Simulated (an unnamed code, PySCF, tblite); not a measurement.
## Ladder of methods for the cohesive energy of zinc-blende GaP

Reference value: 3.61 eV/atom (measured, static lattice: zero-point vibration energy added, sources range from 3.61 to 3.69; as tabulated in Mejia-Rodriguez and Trickey (2018), arXiv:1807.09216).

Question: What do GFN1-xTB, LDA, PBE, r²SCAN, HSE06 give, and how far is each from the reference?

Answer: 
```
level (code)       value (eV/atom)  cell (Å³/atom)  error (eV/atom)
-----------------  ---------------  --------------  ---------------
GFN1-xTB (tblite)             6.17           22.64            +2.56
LDA (unnamed code)                  4.34           19.59            +0.73
PBE (PySCF)            3.39 ± 0.06           21.02            -0.22
r²SCAN (unnamed code)               3.64           20.25            +0.03
HSE06 (unnamed code)                3.51           20.40            -0.10
```

Leaving aside GFN1-xTB, which can be fitted to such values or carry a doubt: Nearest, and too close to rank with a margin of 0.08 eV/atom (twice that across the reference) picked here for doubts on the reference and the settings: r²SCAN (+0.03 eV/atom), HSE06 (-0.10 eV/atom). Farthest off: LDA (+0.73 eV/atom). Within 0.3 eV/atom: PBE, r²SCAN, HSE06. Of the first-principles levels, DFT without exact exchange (PBE, r²SCAN) would do here.

A ± on a computed value is a rough bar: the spread of its extrapolation, a floor set from checks against published values, or a statistical error. GFN1-xTB: the free atoms are run in the same model without spin. GFN1-xTB: the method was fitted mainly to molecules. GFN1-xTB: the run uses a supercell at the zone centre in place of a k mesh. Each level is taken at its own relaxed cell. Cutoffs and k meshes differ between the levels. The unnamed code's density-functional and Hartree–Fock values are scalar-relativistic unless marked +SOC, with PAW data made under PBE.

Differences are worked out from the printed values.

The unnamed code is an electronic-structure program.
